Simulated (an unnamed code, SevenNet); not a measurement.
**Tetradymite Bi2Te3, elastic constant C13**

Reference value: 27.0 GPa (measured, temperature not stated, no zero-point or thermal correction; as tabulated in Oses et al. (2018), arXiv:1811.08464).

```
level (code)     value (GPa)  cell (Å³/atom)  difference (%)
---------------  -----------  --------------  --------------
SevenNet-0              8.52           36.69             -68
SevenNet-l3i5           11.3           36.40             -58
PBEsol (unnamed code)         24.3           33.58           -10.0
```

The reference's temperature isn't stated, so close values are not ranked against it. Off by more than 25 %, or 35 % on the side where a correction would as a rule narrow the miss (bounds picked here): SevenNet-0 (-68 %), SevenNet-l3i5 (-58 %).

The measured value isn't corrected to a static lattice, so vibrations enter the comparison.  Density-functional levels without +SOC have no spin–orbit coupling. PBEsol: the cell comes from a level without a dispersion term, which matters for the spacing of layers, chains or molecules. Each level is taken at its own relaxed cell. The unnamed code's density-functional and Hartree–Fock values are scalar-relativistic unless marked +SOC, with PAW data made under PBE.

Machine-learned potentials (SevenNet-0, SevenNet-l3i5) are trained on DFT data: a solid inside that data is no test of them.

Differences are worked out from the printed values.

The unnamed code is a program for electronic structure.
